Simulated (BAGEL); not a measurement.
**OF2 (oxygen difluoride): HF/6-31G(d) (density fitting with cc-pvqz-jkfit, spherical functions)**

Aim: the vertical ionisation energy of OF2 (oxygen difluoride) at HF/6-31G* (density fitting with cc-pvqz-jkfit, spherical functions), from 2 runs. 

The results are computed with BAGEL 1.2.2.

2 further runs of the same task are left out: 2 that didn't finish.

**What was measured.**

NIST CCCBDB quotes, for the gas: dipole moment 0.3 D.

The results are compared with them further down.

**1. The system as given**

The species is OF2 (3 atoms), meant as a singlet with charge 0. As SMILES, `FOF`. Geometry: relaxed at PBE0-D4/def2-TZVP.

Bond lengths: F1–O2 1.381 Å, O2–F3 1.381 Å. Angles: F1–O2–F3 103.9°.

**2. A single-point energy at HF/6-31G(d) (density fitting with cc-pvqz-jkfit, spherical functions)**

input.json

```json
{ "bagel" : [

{
  "title" : "molecule",
  "basis" : "6-31gs.json",
  "df_basis" : "cc-pvqz-jkfit",
  "angstrom" : "true",
  "geometry" : [
    { "atom" : "F", "xyz" : [    0.953290,   -0.339960,    0.488270 ] },
    { "atom" : "O", "xyz" : [    0.000520,    0.563910,    0.062040 ] },
    { "atom" : "F", "xyz" : [   -0.953810,   -0.223960,   -0.550310 ] }
  ]
},
{ "title" : "hf" },
{ "title" : "print", "file" : "orbitals.molden", "orbitals" : "true" }

]}
```

The basis set 6-31G* is read from a file made from the Basis Set Exchange's data (not shown).

Launch:

```bash
$ BAGEL_NUM_THREADS=1 BAGEL input.json > input.out
```

Output:

```text
* using 1 threads per process

  ===============================================================
  ===============================================================

  *** Geometry ***

  { "atom" : "F", "xyz" : [      1.801457,     -0.642431,      0.922697 ] },
  { "atom" : "O", "xyz" : [      0.000983,      1.065635,      0.117239 ] },
  { "atom" : "F", "xyz" : [     -1.802440,     -0.423223,     -1.039935 ] },

  Number of auxiliary basis functions:      318

  Since a DF basis is specified, we compute 2- and 3-index integrals:
    o Being stored without compression. Storage requirement is 0.004 GB

  Number of basis functions:       42
  Number of electrons      :       26

    * METHOD: MOLECULE                             0.07

  *** RHF ***

  === Nuclear Repulsion ===
    74.8993263290

      * DIIS with orbital gradients will be used.

  === RHF iteration (6-31gs.json) ===
      0       -273.34228151          0.02928075           0.01
      1       -273.38401771          0.02385526           0.01
      2       -273.44444983          0.00221239           0.01
      3       -273.44600228          0.00083123           0.01
      4       -273.44628717          0.00024673           0.01
      5       -273.44631631          0.00006862           0.01
      6       -273.44631810          0.00001461           0.01
      7       -273.44631818          0.00000347           0.01
      8       -273.44631819          0.00000118           0.01
      9       -273.44631819          0.00000067           0.01
     10       -273.44631819          0.00000023           0.01
     11       -273.44631819          0.00000009           0.01
     12       -273.44631819          0.00000003           0.01
     13       -273.44631819          0.00000001           0.01
     14       -273.44631819          0.00000000           0.01
    * SCF iteration converged.

    * Permanent dipole moment:
           (   -0.000120,    -0.120421,    -0.013254) a.u.

    * METHOD: HF                                   0.21

    * METHOD: PRINT                                0.00

  ===============================================================
```

Run time: 0.45 s. Hardware: 1 thread of Arm Neoverse V2, shared host.

**3. The doublet cation, same level**

calc.json

```json
{ "bagel": [

{
  "title": "molecule",
  "basis": "6-31gs.json",
  "df_basis": "cc-pvqz-jkfit",
  "angstrom": true,
  "geometry": [
    { "atom": "F", "xyz": [       0.953290,      -0.339960,       0.488270 ] },
    { "atom": "O", "xyz": [       0.000520,       0.563910,       0.062040 ] },
    { "atom": "F", "xyz": [      -0.953810,      -0.223960,      -0.550310 ] }
  ]
},

{
  "title": "rohf",
  "charge": 1,
  "nopen": 1
},

{
  "title": "print",
  "file": "orbitals.molden",
  "orbitals": true
}

]}
```

The basis set 6-31G* is read from a file made from the Basis Set Exchange's data (not shown).

Launch:

```bash
$ BAGEL_NUM_THREADS=1 BAGEL calc.json > calc.out
```

Output:

```text
* using 1 threads per process

  ===============================================================
  ===============================================================

  *** Geometry ***

  { "atom" : "F", "xyz" : [      1.801457,     -0.642431,      0.922697 ] },
  { "atom" : "O", "xyz" : [      0.000983,      1.065635,      0.117239 ] },
  { "atom" : "F", "xyz" : [     -1.802440,     -0.423223,     -1.039935 ] },

  Number of auxiliary basis functions:      318

  Since a DF basis is specified, we compute 2- and 3-index integrals:
    o Being stored without compression. Storage requirement is 0.004 GB

  Number of basis functions:       42
  Number of electrons      :       26

    * METHOD: MOLECULE                             0.07

  *** Open-shell HF ***

  === Nuclear Repulsion ===
    74.8993263290

      * DIIS with orbital gradients will be used.

  === ROHF iteration (6-31gs.json) ===
      0       -272.69077133          0.09362607           0.02
      1       -272.64645900          0.10448816           0.02
      2       -272.61837757          0.10930034           0.02
      3       -272.95538886          0.00696856           0.02
      4       -272.96196225          0.00510078           0.02
      5       -272.96709422          0.00252648           0.02
      6       -272.96874782          0.00093631           0.02
      7       -272.96936523          0.00023309           0.02
      8       -272.96928964          0.00006622           0.02
      9       -272.96930442          0.00002245           0.02
     10       -272.96930865          0.00000719           0.02
     11       -272.96930967          0.00000294           0.02
     12       -272.96930944          0.00000077           0.02
     13       -272.96930942          0.00000030           0.02
     14       -272.96930943          0.00000010           0.02
     15       -272.96930944          0.00000004           0.02
     16       -272.96930944          0.00000002           0.02
     17       -272.96930944          0.00000001           0.02
    * SCF iteration converged.

    * S^2 (ROHF) is 0.7500

    * Permanent dipole moment:
           (   -0.000323,    -0.352544,    -0.038784) a.u.

    * METHOD: ROHF                                 0.44

    * METHOD: PRINT                                0.00

  ===============================================================
```

It took 0.67 s on 1 thread of Arm Neoverse V2, shared host.

**4. Summary of results**

At HF/6-31G* (density fitting with cc-pvqz-jkfit, spherical functions):

| quantity | value |
| --- | --- |
| singlet OF2: total energy | -273.44632 Eh |
| singlet OF2: dipole moment | 0.31 D |
| singlet OF2: HOMO energy | -15.39 eV |
| singlet OF2: LUMO energy | 4.47 eV |
| singlet OF2: HOMO–LUMO gap | 19.86 eV |
| doublet cation: total energy | -272.96931 Eh |
| doublet cation: ⟨S²⟩ | 0.750 |
| vertical ionisation energy (to the doublet cation) | 12.980 eV |

Removing an electron at fixed nuclei costs 12.98 eV (299 kcal/mol). −ε(HOMO) before ionisation, 15.39 eV, is 2.41 eV above this ionisation energy. At HF/6-31G*: The measured dipole moment is 0.30 D (NIST CCCBDB); the computed value is within 0.01 D.
